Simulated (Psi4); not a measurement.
H$_{3}$N, charge -1, doublet, at the geometry of the source list (a state made from the parent by changing its charge; the spin is typed, not shown lowest) (a gas-phase anion, which may not be bound at this level); PBE/STO-3G in Psi4.

The Psi4 input:
```
memory 2 GB

molecule {
-1 2
  N     0.00090000   -0.00390000    0.27590000
  H    -0.58120000   -0.74240000   -0.10050000
  H    -0.35390000    0.87610000   -0.07850000
  H     0.93420000   -0.12990000   -0.09690000
}

set basis sto-3g
set reference uks
set e_convergence 1e-4

energy('pbe')
print_variables()
```

Output, abridged:

```
   => Loading Basis Set <=

    Name: STO-3G
    Role: ORBITAL
    Keyword: BASIS

         ---------------------------------------------------------
                                   SCF
               by Justin Turney, Rob Parrish, Andy Simmonett
                          and Daniel G. A. Smith
                              UKS Reference
         ---------------------------------------------------------

  ==> Geometry <==

    Molecular point group: c1
    Full point group: C1

    Geometry (in Angstrom), charge = -1, multiplicity = 2:

       Center              X                  Y                   Z               Mass
    ------------   -----------------  -----------------  -----------------  -----------------
         N            0.000213088988    -0.000917466476     0.065323613080    14.003074004430
         H           -0.581886911012    -0.739417466476    -0.311076386920     1.007825032230
         H           -0.354586911012     0.879082533524    -0.289076386920     1.007825032230
         H            0.933513088988    -0.126917466476    -0.307476386920     1.007825032230

  Running in c1 symmetry.

  Rotational constants: A =     10.01761  B =     10.01720  C =      6.26089 [cm^-1]
  Rotational constants: A = 300320.40206  B = 300307.97735  C = 187696.68792 [MHz]
  Nuclear repulsion =   11.942829868079635

  Charge       = -1
  Multiplicity = 2
  Electrons    = 11
  Nalpha       = 6
  Nbeta        = 5

  ==> Algorithm <==

  SCF Algorithm Type is DF.
  DIIS enabled.
  MOM disabled.
  Fractional occupation disabled.
  Guess Type is SAD.
  Energy threshold   = 1.00e-04
  Density threshold  = 1.00e-06
  Integral threshold = 1.00e-12

  ==> Primary Basis <==

  Basis Set: STO-3G
    Blend: STO-3G
    Number of shells: 6
    Number of basis functions: 8
    Number of Cartesian functions: 8
    Spherical Harmonics?: true
    Max angular momentum: 1

  ==> DFT Potential <==

   => LibXC <=

    Version 7.1.2
    S. Lehtola, C. Steigemann, M. J. T. Oliveira, and M. A. L. Marques,  SoftwareX 7, 1–5 (2018) (10.1016/j.softx.2017.11.002)

   => Composite Functional: PBE <=

    PBE GGA Exchange-Correlation Functional

    J.P. Perdew et. al., Phys. Rev. Lett., 77(18), 3865-3868, 1996

    Deriv               =              1
    GGA                 =           TRUE
    Meta                =          FALSE

    Exchange Hybrid     =          FALSE
    MP2 Hybrid          =          FALSE

   => Exchange Functionals <=

    1.0000     XC_GGA_X_PBE

   => Correlation Functionals <=

    1.0000     XC_GGA_C_PBE

   => LibXC Density Thresholds  <==

    XC_GGA_C_PBE:  1.00E-12
    XC_GGA_X_PBE:  1.00E-15

   => Molecular Quadrature <=

    Radial Scheme          =       TREUTLER
    Pruning Scheme         =           NONE
    Nuclear Scheme         =       TREUTLER

    Blocking Scheme        =         OCTREE
    BS radius alpha        =              1
    Pruning alpha          =              1
    Radial Points          =             75
    Spherical Points       =            302
    Total Points           =          87524
    Total Blocks           =            705
    Max Points             =            256
    Max Functions          =              8
    Weights Tolerance      =       1.00E-15

   => Loading Basis Set <=

    Name: (STO-3G AUX)
    Role: JKFIT
    Keyword: DF_BASIS_SCF

  ==> Integral Setup <==

  SCF_SUBTYPE=INCORE selected. In-core MEM_DF algorithm will be used.
  Using in-core AOs.

  ==> MemDFJK: Density-Fitted J/K Matrices <==

    J tasked:                   Yes
    K tasked:                    No
    wK tasked:                   No
    Algorithm:                 Core
    Schwarz Cutoff:           1E-12
    Mask sparsity (%):       0.0000
    Fitting Condition:        1E-10

   => Auxiliary Basis Set <=

  Basis Set: (STO-3G AUX)
    Blend: DEF2-UNIVERSAL-JKFIT
    Number of shells: 43
    Number of basis functions: 131
    Number of Cartesian functions: 153
    Spherical Harmonics?: true
    Max angular momentum: 4

  Minimum eigenvalue in the overlap matrix is 2.6870108685E-01.
  Reciprocal condition number of the overlap matrix is 1.2348157287E-01.
    Using symmetric orthogonalization.

  ==> Pre-Iterations <==

  SCF Guess: Superposition of Atomic Densities via on-the-fly atomic UHF (no occupation information).

   -------------------------
    Irrep   Nso     Nmo
   -------------------------
     A          8       8
   -------------------------
    Total       8       8
   -------------------------

  ==> Iterations <==

                           Total Energy        Delta E     RMS |[F,P]|

   @DF-UKS iter SAD:   -55.20973996231490   -5.52097e+01   0.00000e+00
   @DF-UKS iter   1:   -55.10163150307940    1.08108e-01   3.55447e-02 DIIS/ADIIS
   @DF-UKS iter   2:   -55.11355570385656   -1.19242e-02   3.11218e-02 DIIS/ADIIS
   @DF-UKS iter   3:   -55.15571111411333   -4.21554e-02   5.51950e-04 DIIS/ADIIS
   @DF-UKS iter   4:   -55.15572434016908   -1.32261e-05   9.06797e-06 DIIS
   @DF-UKS iter   5:   -55.15572434249709   -2.32801e-09   6.88866e-06 DIIS
   @DF-UKS iter   6:   -55.15572434637133   -3.87424e-09   2.96016e-06 DIIS
   @DF-UKS iter   7:   -55.15572434724180   -8.70472e-10   3.56276e-08 DIIS
  Energy and wave function converged.

  ==> Post-Iterations <==

   Electrons on quadrature grid:
      Nalpha   =    5.9999988088 ; deviation = -1.191e-06
      Nbeta    =    4.9999989446 ; deviation = -1.055e-06
      Ntotal   =   10.9999977534 ; deviation = -2.247e-06

   @Spin Contamination Metric:   4.847029472E-04
   @S^2 Expected:                7.500000000E-01
   @S^2 Observed:                7.504847029E-01
   @S   Expected:                5.000000000E-01
   @S   Observed:                5.000000000E-01

    Orbital Energies [Eh]
    ---------------------

    Alpha Occupied:

[...]
    Alpha Virtual:

[...]
    Beta Occupied:

[...]
    Beta Virtual:

[...]
    Final Occupation by Irrep:
              A
    DOCC [     5 ]
    SOCC [     1 ]
    NA   [     6 ]
    NB   [     5 ]

  @DF-UKS Final Energy:   -55.15572434724180

   => Energetics <=

    Nuclear Repulsion Energy =             11.9428298680796345
    One-Electron Energy =                -103.1368459418695664
    Two-Electron Energy =                  44.6157320129092838
    DFT Exchange-Correlation Energy =      -8.5774402863611634
    Empirical Dispersion Energy =           0.0000000000000000
    VV10 Nonlocal Energy =                  0.0000000000000000
    Total Energy =                        -55.1557243472418008

  UHF NO Occupations:
  HONO-2 :    4  A 1.9998788
  HONO-1 :    5  A 1.9998788
  HONO-0 :    6  A 1.0000000
  LUNO+0 :    7  A 0.0001212
  LUNO+1 :    8  A 0.0001212

Computation Completed

Properties will be evaluated at   0.000000,   0.000000,   0.000000 [a0]

Properties computed using the SCF density matrix

 Multipole Moments:

 ------------------------------------------------------------------------------------
     Multipole            Electronic (a.u.)      Nuclear  (a.u.)        Total (a.u.)
 ------------------------------------------------------------------------------------

 L = 1.  Multiply by 2.5417464519 to convert [e a0] to [Debye]
 Dipole X            :          0.0028454           -0.0027762            0.0000692
 Dipole Y            :         -0.0121858            0.0119532           -0.0002326
 Dipole Z            :          0.8702419           -0.8510644            0.0191775
 Magnitude           :                                                    0.0191791

 ------------------------------------------------------------------------------------

  Variable Map:
  ----------------------------------------------------------------------------
[...]
  Array Variable Map:
  ----------------------------------------------------------------------------
[...]
[...]
```
